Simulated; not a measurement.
# Al₂H (doublet): from Hartree-Fock to the top rungs at angle Al2–Al1–H3 = 125.4°, cc-pVDZ, part 2 of 2

Gaussian basis; cc-pVDZ, core rule «outside noble gas», up to 10 orbitals frozen. Earlier steps stand in the parts before.

### Step 7. CCSDT(Q) on ROHF

The input, in.yaml:

```yaml
crystal:
  periodic: [false, false, false]
  atoms:
    - {symbol: Al, position_ang: [-0.616249, 0.000000, 1.141195]}
    - {symbol: Al, position_ang: [0.611527, 0.000000, -1.237578]}
    - {symbol: H, position_ang: [0.126410, 0.000000, 2.580071]}
basis:
  gaussian: {orbitals: cc-pVDZ}
magnetization: {spin_polarized: false, initial_magnetization: 1}
correlation: {method: ccsdt_q, electrons: outside_noble_gas}
```

Launch:

```bash
$ dft run in.yaml --threads 1 --pin off --events-out ev --progress --plain --max-ram 2393MiB
```

Standard output:

```text
Functional definition: HF
  name "HF"
  cite "Fock, Z. Phys. 61, 126 (1930) doi:10.1007/BF01340294"
  parent pbe
  exchange = exact_x
  correlation = 0
757 factors; integrals over basis functions are off by at most 1.5e-7 eV
mean field evaluation 1: about -13178.7679 eV, gradient 7.5e0 eV
mean field evaluation 2: about -13178.7697 eV, gradient 7.5e0 eV
mean field evaluation 4: about -13179.3850 eV, gradient 9.8e-1 eV
mean field evaluation 8: about -13179.3990 eV, gradient 3.8e-3 eV
mean field evaluation 16: about -13179.4110 eV, gradient 1.8e-1 eV
mean field evaluation 32: about -13179.3987 eV, gradient 4.7e-2 eV
mean field evaluation 64: about -13179.5555 eV, gradient 3.7e-3 eV
mean field evaluation 96: about -13179.2502 eV, gradient 1.6e0 eV
mean field evaluation 128: about -13178.6348 eV, gradient 3.1e0 eV
mean field evaluation 160: about -13177.2505 eV, gradient 5.0e-2 eV
mean field evaluation 192: about -13179.5263 eV, gradient 1.4e-1 eV
mean field evaluation 224: about -13177.3930 eV, gradient 4.7e-1 eV
mean field evaluation 256: about -13177.4467 eV, gradient 4.6e0 eV
mean field evaluation 288: about -13178.1893 eV, gradient 5.2e-1 eV
mean field evaluation 320: about -13177.2509 eV, gradient 7.2e-3 eV
mean field -13179.55548814 eV, -484.3397307657 hartree, gradient 3.5e-6 eV, S^2 0.750000; 14 other end points of the search recorded, 0 dependent functions left out
mean field evaluation 352: about -13179.4596 eV, gradient 2.7e-2 eV
mean field evaluation 384: about -13179.8707 eV, gradient 3.1e-4 eV
mean field evaluation 416: about -13179.5521 eV, gradient 1.2e0 eV
mean field evaluation 448: about -13179.8702 eV, gradient 4.9e-2 eV
determinant -13179.55548814 eV, -484.3397307657 hartree, with singles and doubles -13183.15905764 eV, -484.4721595022 hartree
determinant -13179.39895512 eV, -484.3339782834 hartree, with singles and doubles -13183.09531183 eV, -484.4698168867 hartree
determinant -13178.19530449 eV, -484.2897449382 hartree, with singles and doubles -13181.99873651 eV, -484.4295184872 hartree
determinant -13177.39682211 eV, -484.2604012522 hartree, with singles and doubles -13181.34764240 eV, -484.4055912200 hartree
determinant -13177.25091672 eV, -484.2550393278 hartree, with singles and doubles -13181.20018184 eV, -484.4001721443 hartree
determinant -13177.02708927 eV, -484.2468138210 hartree, with singles and doubles -13181.05576912 eV, -484.3948650746 hartree
determinant -13179.55548814 eV, -484.3397307657 hartree, with singles and doubles -13183.16595035 eV, -484.4724128045 hartree
determinant -13179.39895512 eV, -484.3339782834 hartree, with singles and doubles -13183.09474534 eV, -484.4697960688 hartree
10 core orbitals not correlated: weight in the atoms' cores, before any rotation towards them, 1.000 or more for the frozen orbitals, at most 0.000 for the correlated occupied ones
reference -13179.55548814 eV, -484.3397307657 hartree; 4, 3 occupied and 27, 28 virtual orbitals, 757 factors
second order -2.53013192 eV of doubles, -0.05877178 eV of singles
cycle   1  -3.20713538 eV  change   -6.2e-1 eV  update   9.8e-2
cycle   2  -3.64063789 eV  change   -4.3e-1 eV  update   5.5e-2
cycle   3  -3.68996240 eV  change   -4.9e-2 eV  update   3.2e-2
cycle   4  -3.73318903 eV  change   -4.3e-2 eV  update   2.5e-2
cycle   5  -3.75950877 eV  change   -2.6e-2 eV  update   1.8e-2
cycle   6  -3.76916345 eV  change   -9.7e-3 eV  update   1.1e-2
cycle   7  -3.77430226 eV  change   -5.1e-3 eV  update   5.6e-3
cycle   8  -3.78063040 eV  change   -6.3e-3 eV  update   3.1e-3
cycle   9  -3.78038618 eV  change    2.4e-4 eV  update   1.8e-3
cycle  10  -3.77924210 eV  change    1.1e-3 eV  update   9.7e-4
cycle  11  -3.77981235 eV  change   -5.7e-4 eV  update   5.8e-4
cycle  12  -3.78016422 eV  change   -3.5e-4 eV  update   3.7e-4
cycle  13  -3.78045285 eV  change   -2.9e-4 eV  update   2.0e-4
cycle  14  -3.78052058 eV  change   -6.8e-5 eV  update   1.2e-4
cycle  15  -3.78049076 eV  change    3.0e-5 eV  update   7.5e-5
cycle  16  -3.78048787 eV  change    2.9e-6 eV  update   4.8e-5
cycle  17  -3.78052547 eV  change   -3.8e-5 eV  update   2.6e-5
cycle  18  -3.78054878 eV  change   -2.3e-5 eV  update   1.6e-5
cycle  19  -3.78056399 eV  change   -1.5e-5 eV  update   1.2e-5
cycle  20  -3.78056136 eV  change    2.6e-6 eV  update   7.8e-6
cycle  21  -3.78055215 eV  change    9.2e-6 eV  update   4.6e-6
cycle  22  -3.78054901 eV  change    3.1e-6 eV  update   2.9e-6
cycle  23  -3.78054924 eV  change   -2.3e-7 eV  update   1.8e-6
cycle  24  -3.78055061 eV  change   -1.4e-6 eV  update   1.2e-6
cycle  25  -3.78055184 eV  change   -1.2e-6 eV  update   7.3e-7
cycle  26  -3.78055207 eV  change   -2.3e-7 eV  update   4.6e-7
perturbative correction -0.00845729 eV, -0.0003107995 hartree
Total energy: -13183.34449750 eV, -484.4789742912 hartree
```

It took 13 s on 1 thread of Arm Neoverse V1, shared host.

From the report: correlation -3.7890 eV; T1 0.098; largest double amplitude 0.14.

### Step 8. CCSDT(Q) on UHF

in.yaml, as its differences from that of step 7:

```diff
@@ -8,3 +8,3 @@
   gaussian: {orbitals: cc-pVDZ}
-magnetization: {spin_polarized: false, initial_magnetization: 1}
+magnetization: {spin_polarized: true, initial_magnetization: 1}
 correlation: {method: ccsdt_q, electrons: outside_noble_gas}
```

Launched as before.

Standard output:

```text
Functional definition: HF
  name "HF"
  cite "Fock, Z. Phys. 61, 126 (1930) doi:10.1007/BF01340294"
  parent pbe
  exchange = exact_x
  correlation = 0
757 factors; integrals over basis functions are off by at most 1.5e-7 eV
mean field evaluation 1: about -13178.7678 eV, gradient 5.8e0 eV
mean field evaluation 2: about -13178.7697 eV, gradient 5.8e0 eV
mean field evaluation 4: about -13179.4424 eV, gradient 7.7e-1 eV
mean field evaluation 8: about -13179.4610 eV, gradient 1.0e-1 eV
mean field evaluation 16: about -13179.6697 eV, gradient 1.1e-3 eV
mean field evaluation 32: about -13179.8707 eV, gradient 8.2e-4 eV
mean field evaluation 64: about -13179.4599 eV, gradient 1.1e-5 eV
mean field evaluation 96: about -13178.7678 eV, gradient 5.8e0 eV
mean field evaluation 128: about -13179.6710 eV, gradient 1.7e-1 eV
mean field evaluation 160: about -13179.4276 eV, gradient 4.5e-2 eV
mean field evaluation 192: about -13179.8702 eV, gradient 5.0e-2 eV
mean field evaluation 224: about -13178.9222 eV, gradient 6.1e0 eV
mean field evaluation 256: about -13177.3389 eV, gradient 5.2e0 eV
mean field evaluation 288: about -13178.6735 eV, gradient 4.0e0 eV
mean field evaluation 320: about -13179.7389 eV, gradient 3.2e-1 eV
mean field evaluation 352: about -13178.8170 eV, gradient 1.2e-1 eV
mean field evaluation 384: about -13178.7596 eV, gradient 4.9e-1 eV
mean field evaluation 416: about -13177.6889 eV, gradient 3.9e0 eV
mean field evaluation 448: about -13178.0615 eV, gradient 1.8e-3 eV
mean field evaluation 480: about -13178.4485 eV, gradient 2.6e-4 eV
mean field evaluation 512: about -13177.8395 eV, gradient 1.0e0 eV
mean field evaluation 544: about -13177.6309 eV, gradient 7.3e-1 eV
mean field evaluation 576: about -13177.1913 eV, gradient 5.5e-1 eV
mean field evaluation 608: about -13176.0898 eV, gradient 6.7e0 eV
mean field evaluation 640: about -13179.8491 eV, gradient 4.1e-1 eV
mean field evaluation 672: about -13178.2815 eV, gradient 7.2e-1 eV
mean field evaluation 704: about -13178.0329 eV, gradient 2.1e0 eV
mean field evaluation 736: about -13178.0695 eV, gradient 3.1e0 eV
mean field evaluation 768: about -13177.5154 eV, gradient 2.7e-2 eV
mean field evaluation 800: about -13177.5268 eV, gradient 5.7e0 eV
mean field evaluation 832: about -13177.2778 eV, gradient 4.9e0 eV
mean field evaluation 864: about -13176.7653 eV, gradient 8.9e-2 eV
mean field evaluation 896: about -13179.7992 eV, gradient 6.1e-1 eV
mean field evaluation 928: about -13179.6730 eV, gradient 1.2e-3 eV
mean field evaluation 960: about -13179.6730 eV, gradient 6.4e-4 eV
mean field evaluation 992: about -13177.0563 eV, gradient 4.8e0 eV
mean field evaluation 1024: about -13176.8983 eV, gradient 4.1e0 eV
mean field evaluation 1056: about -13178.9463 eV, gradient 2.1e0 eV
mean field evaluation 1088: about -13177.3068 eV, gradient 2.7e-2 eV
mean field evaluation 1120: about -13179.6153 eV, gradient 3.1e-2 eV
mean field evaluation 1152: about -13177.0912 eV, gradient 2.3e-2 eV
mean field -13179.87069661 eV, -484.3513144632 hartree, gradient 9.6e-6 eV, S^2 1.154478; 30 other end points of the search recorded, 0 dependent functions left out
determinant -13179.87069661 eV, -484.3513144632 hartree, with singles and doubles -13183.14857024 eV, -484.4717740972 hartree
determinant -13179.86795394 eV, -484.3512136721 hartree, with singles and doubles -13183.16677853 eV, -484.4724432395 hartree
determinant -13179.67304242 eV, -484.3440508056 hartree, with singles and doubles -13183.02090803 eV, -484.4670825975 hartree
determinant -13179.66966325 eV, -484.3439266237 hartree, with singles and doubles -13183.00966049 eV, -484.4666692580 hartree
determinant -13179.61517108 eV, -484.3419240732 hartree, with singles and doubles -13183.08392378 eV, -484.4693983838 hartree
determinant -13179.45987625 eV, -484.3362170933 hartree, with singles and doubles -13183.09917722 eV, -484.4699589373 hartree
determinant -13178.83027432 eV, -484.3130796492 hartree, with singles and doubles -13181.83784737 eV, -484.4236059201 hartree
determinant -13178.82548728 eV, -484.3129037289 hartree, with singles and doubles -13181.91555270 eV, -484.4264615385 hartree
determinant -13178.44845063 eV, -484.2990478874 hartree, with singles and doubles -13181.36279017 eV, -484.4061478902 hartree
determinant -13178.22713806 eV, -484.2909148004 hartree, with singles and doubles -13181.38031681 eV, -484.4067919824 hartree
determinant -13178.06153938 eV, -484.2848291613 hartree, with singles and doubles -13181.49054207 eV, -484.4108426858 hartree
determinant -13177.59163634 eV, -484.2675605431 hartree, with singles and doubles -13180.66262653 eV, -484.3804173511 hartree
determinant -13177.51550769 eV, -484.2647628670 hartree, with singles and doubles -13181.20826534 eV, -484.4004692075 hartree
determinant -13177.30689616 eV, -484.2570965345 hartree, with singles and doubles -13180.88410565 eV, -484.3885565586 hartree
determinant -13177.09172711 eV, -484.2491892176 hartree, with singles and doubles -13181.03816170 eV, -484.3942180138 hartree
determinant -13176.76639426 eV, -484.2372334561 hartree, with singles and doubles -13179.95088069 eV, -484.3542611739 hartree
determinant -13179.87069661 eV, -484.3513144632 hartree, with singles and doubles -13183.16707008 eV, -484.4724539540 hartree
determinant -13179.86795394 eV, -484.3512136721 hartree, with singles and doubles -13183.17209034 eV, -484.4726384448 hartree
determinant -13179.67304242 eV, -484.3440508056 hartree, with singles and doubles -13183.05411541 eV, -484.4683029464 hartree
determinant -13179.66966325 eV, -484.3439266237 hartree, with singles and doubles -13183.04713675 eV, -484.4680464854 hartree
determinant -13179.61517108 eV, -484.3419240732 hartree, with singles and doubles -13183.13849277 eV, -484.4714037569 hartree
determinant -13179.45987625 eV, -484.3362170933 hartree, with singles and doubles -13183.09833393 eV, -484.4699279471 hartree
10 core orbitals not correlated: weight in the atoms' cores, before any rotation towards them, 1.000 or more for the frozen orbitals, at most 0.000 for the correlated occupied ones
reference -13179.86795394 eV, -484.3512136721 hartree; 4, 3 occupied and 27, 28 virtual orbitals, 757 factors
second order -2.23955311 eV of doubles, -0.00000000 eV of singles
cycle   1  -2.81799794 eV  change   -5.8e-1 eV  update   9.7e-2
cycle   2  -3.26579254 eV  change   -4.5e-1 eV  update   6.0e-2
cycle   3  -3.35797290 eV  change   -9.2e-2 eV  update   3.6e-2
cycle   4  -3.42412260 eV  change   -6.6e-2 eV  update   2.4e-2
cycle   5  -3.44512682 eV  change   -2.1e-2 eV  update   1.4e-2
cycle   6  -3.45417172 eV  change   -9.0e-3 eV  update   8.7e-3
cycle   7  -3.46065361 eV  change   -6.5e-3 eV  update   5.8e-3
cycle   8  -3.46695551 eV  change   -6.3e-3 eV  update   3.7e-3
cycle   9  -3.46747760 eV  change   -5.2e-4 eV  update   2.2e-3
cycle  10  -3.46705722 eV  change    4.2e-4 eV  update   1.4e-3
cycle  11  -3.46778562 eV  change   -7.3e-4 eV  update   8.9e-4
cycle  12  -3.46823213 eV  change   -4.5e-4 eV  update   6.5e-4
cycle  13  -3.46875653 eV  change   -5.2e-4 eV  update   4.6e-4
cycle  14  -3.46882097 eV  change   -6.4e-5 eV  update   3.0e-4
cycle  15  -3.46861385 eV  change    2.1e-4 eV  update   1.8e-4
cycle  16  -3.46851968 eV  change    9.4e-5 eV  update   9.6e-5
cycle  17  -3.46849606 eV  change    2.4e-5 eV  update   5.3e-5
cycle  18  -3.46851148 eV  change   -1.5e-5 eV  update   3.2e-5
cycle  19  -3.46853310 eV  change   -2.2e-5 eV  update   2.0e-5
cycle  20  -3.46854334 eV  change   -1.0e-5 eV  update   1.3e-5
cycle  21  -3.46854533 eV  change   -2.0e-6 eV  update   8.5e-6
cycle  22  -3.46854791 eV  change   -2.6e-6 eV  update   6.1e-6
cycle  23  -3.46854932 eV  change   -1.4e-6 eV  update   4.2e-6
cycle  24  -3.46855129 eV  change   -2.0e-6 eV  update   2.9e-6
cycle  25  -3.46855363 eV  change   -2.3e-6 eV  update   2.2e-6
cycle  26  -3.46855546 eV  change   -1.8e-6 eV  update   1.6e-6
cycle  27  -3.46855628 eV  change   -8.2e-7 eV  update   1.1e-6
cycle  28  -3.46855666 eV  change   -3.9e-7 eV  update   7.6e-7
perturbative correction -0.00805172 eV, -0.0002958953 hartree
Total energy: -13183.34456233 eV, -484.4789766737 hartree
```

Run time: 24 s. Hardware: 1 thread of Arm Neoverse V1, shared host.

From the report: ⟨S²⟩ of the determinant 1.089 (pure doublet: 0.75); correlation -3.4766 eV; T1 0.082; largest double amplitude 0.13.

### Step 9. CASSCF and MRCISD+Q, 3 electrons in 3 orbitals

in.yaml, as its differences from that of step 8:

```diff
@@ -8,3 +8,3 @@
   gaussian: {orbitals: cc-pVDZ}
-magnetization: {spin_polarized: true, initial_magnetization: 1}
-correlation: {method: ccsdt_q, electrons: outside_noble_gas}
+magnetization: {spin_polarized: false, initial_magnetization: 1}
+correlation: {method: fic_mrcisd_q, electrons: outside_noble_gas, active_space: {window: {electrons: 3, orbitals: 3}}}
```

Launched as before.

Standard output:

```text
Functional definition: HF
  name "HF"
  cite "Fock, Z. Phys. 61, 126 (1930) doi:10.1007/BF01340294"
  parent pbe
  exchange = exact_x
  correlation = 0
406 factors; integrals over basis functions are off by at most 1.0e-3 eV
mean field evaluation 1: about -13178.7679 eV, gradient 7.5e0 eV
mean field evaluation 2: about -13178.7697 eV, gradient 7.5e0 eV
mean field evaluation 4: about -13179.3851 eV, gradient 9.8e-1 eV
mean field evaluation 8: about -13179.3989 eV, gradient 6.6e-3 eV
mean field evaluation 16: about -13179.4110 eV, gradient 1.8e-1 eV
mean field evaluation 32: about -13179.3989 eV, gradient 1.7e-6 eV
mean field evaluation 64: about -13178.0757 eV, gradient 5.4e0 eV
mean field -13179.55547209 eV, -484.3397301756 hartree, gradient 3.4e-6 eV, S^2 0.750000; 9 other end points of the search recorded, 0 dependent functions left out
reference -13179.55547209 eV, -484.3397301756 hartree; 14, 13 occupied and 27, 28 virtual orbitals, 406 factors
state -13180.03206499 eV, -484.3572446417 hartree
contracted CI cycle   1: correlation 0.00000000 eV, 0.0000000000 hartree, residual 1.01e1 eV
contracted CI cycle   2: correlation -2.78101514 eV, -0.1022004215 hartree, residual 1.92e0 eV
contracted CI cycle   3: correlation -2.91385210 eV, -0.1070820898 hartree, residual 6.80e-1 eV
contracted CI cycle   4: correlation -2.93157950 eV, -0.1077335596 hartree, residual 2.69e-1 eV
contracted CI cycle   5: correlation -2.93424700 eV, -0.1078315885 hartree, residual 1.07e-1 eV
contracted CI cycle   6: correlation -2.93473424 eV, -0.1078494939 hartree, residual 5.40e-2 eV
contracted CI cycle   7: correlation -2.93485932 eV, -0.1078540905 hartree, residual 2.71e-2 eV
contracted CI cycle   8: correlation -2.93488886 eV, -0.1078551762 hartree, residual 1.31e-2 eV
contracted CI cycle   9: correlation -2.93489507 eV, -0.1078554043 hartree, residual 5.61e-3 eV
contracted CI cycle  10: correlation -2.93489638 eV, -0.1078554526 hartree, residual 2.69e-3 eV
contracted CI cycle  11: correlation -2.93489672 eV, -0.1078554650 hartree, residual 1.41e-3 eV
contracted CI cycle  12: correlation -2.93489681 eV, -0.1078554685 hartree, residual 7.86e-4 eV
state -13180.03206499 eV, -484.3572446417 hartree; corrected -13183.30554963 eV, -484.4775429835 hartree
Total energy: -13183.30554963 eV, -484.4775429835 hartree
```

Run time: 2.7 s. Hardware: 1 thread of Arm Neoverse V1, shared host.

From the report: 9 determinants; active occupations 1.88, 1.00, 0.12.

### Step 10. CASSCF and NEVPT2, 3 electrons in 3 orbitals

in.yaml, as its differences from that of step 9:

```diff
@@ -9,2 +9,2 @@
 magnetization: {spin_polarized: false, initial_magnetization: 1}
-correlation: {method: fic_mrcisd_q, electrons: outside_noble_gas, active_space: {window: {electrons: 3, orbitals: 3}}}
+correlation: {method: sc_nevpt2, electrons: outside_noble_gas, active_space: {window: {electrons: 3, orbitals: 3}}}
```

The command is unchanged.

Standard output:

```text
Functional definition: HF
  name "HF"
  cite "Fock, Z. Phys. 61, 126 (1930) doi:10.1007/BF01340294"
  parent pbe
  exchange = exact_x
  correlation = 0
406 factors; integrals over basis functions are off by at most 1.0e-3 eV
mean field evaluation 1: about -13178.7679 eV, gradient 7.5e0 eV
mean field evaluation 2: about -13178.7697 eV, gradient 7.5e0 eV
mean field evaluation 4: about -13179.3851 eV, gradient 9.8e-1 eV
mean field evaluation 8: about -13179.3989 eV, gradient 6.6e-3 eV
mean field evaluation 16: about -13179.4110 eV, gradient 1.8e-1 eV
mean field evaluation 32: about -13179.3989 eV, gradient 1.7e-6 eV
mean field evaluation 64: about -13178.0757 eV, gradient 5.4e0 eV
mean field -13179.55547209 eV, -484.3397301756 hartree, gradient 3.4e-6 eV, S^2 0.750000; 9 other end points of the search recorded, 0 dependent functions left out
reference -13179.55547209 eV, -484.3397301756 hartree; 14, 13 occupied and 27, 28 virtual orbitals, 406 factors
state -13180.03206499 eV, -484.3572446417 hartree
state -13180.03206499 eV, -484.3572446417 hartree; corrected -13182.29075581 eV, -484.4402499984 hartree
Total energy: -13182.29075581 eV, -484.4402499984 hartree
```

Wall time 2.5 s (1 thread of Arm Neoverse V1, shared host).

From the report: 9 determinants; active occupations 1.88, 1.00, 0.12.

### Step 11. Misses and costs

The yardstick is UCCSDT(Q), where the cluster series has nearly closed. Rows without a time come out of other runs: HF, MP2 and CCSD of CCSD(T), CCSDT of CCSDT(Q), CASSCF and MRCISD of the multireference runs.

Differences are taken before rounding.

```tsv
method	energy from the lowest RHF (meV)	from UCCSDT(Q) (meV)	time
RHF	0.0	+3789.1	
UHF	-315.2	+3473.9	2.2 s
RMP2	-2588.9	+1200.2	
UMP2	-2552.0	+1237.1	
CISD	-3298.9	+490.2	1.3 s
RCCSD	-3610.4	+178.6	
UCCSD	-3616.6	+172.5	
RCCSD(T)	-3734.3	+54.7	4.5 s
UCCSD(T)	-3731.0	+58.1	12 s
BCCD(T)	-3737.9	+51.2	4.8 s
RCCSDT	-3780.6	+8.5	
UCCSDT	-3781.0	+8.1	
RCCSDT(Q)	-3789.0	+0.1	13 s
UCCSDT(Q)	-3789.1	0	24 s
CASSCF pair	-476.6	+3312.5	
NEVPT2 pair	-2735.3	+1053.8	2.5 s
MRCISD pair	-3411.5	+377.6	
MRCISD+Q pair	-3750.1	+39.0	2.7 s
```

Among the levels timed on like hardware and quicker than the yardstick, those that no quicker one beats, quickest first: CISD (1.3 s, +490.2 meV); MRCISD+Q pair (2.7 s, +39.0 meV); RCCSDT(Q) (13 s, +0.1 meV).

### Step 12. What came out

What follows sums up all 2 parts.

| quantity | value |
| --- | --- |
| UCCSDT(Q) below the RHF energy | -3.7891 eV |
| RMP2 from UCCSDT(Q) | +1200.2 meV |
| UMP2 from UCCSDT(Q) | +1237.1 meV |
| RCCSD from UCCSDT(Q) | +178.6 meV |
| RCCSD(T) from UCCSDT(Q) | +54.7 meV |
| UCCSD(T) from UCCSDT(Q) | +58.1 meV |
| RCCSDT(Q) from UCCSDT(Q) | +0.1 meV |
| NEVPT2 pair from UCCSDT(Q) | +1053.8 meV |
| MRCISD+Q pair from UCCSDT(Q) | +39.0 meV |
| levels within 1 kcal/mol (43 meV) | RCCSDT, UCCSDT, RCCSDT(Q), MRCISD+Q pair |
| T1 diagnostic | 0.086 |

RCCSD(T) misses by +54.7 meV, 1.4 % of the correlation energy. Of the multireference levels listed MRCISD+Q pair comes nearest in total energy (+39.0 meV), which doesn't show that its space is the better one. These misses are within one basis, not against nature; the frozen cores of restricted and unrestricted runs differ, which can shift their rows.

For cost: RCCSDT(Q) gets within 0.1 meV in 13 s, where UCCSDT(Q) took 24 s; the quickest level in the cost chart, CISD, takes 1.3 s and misses by 490.2 meV.
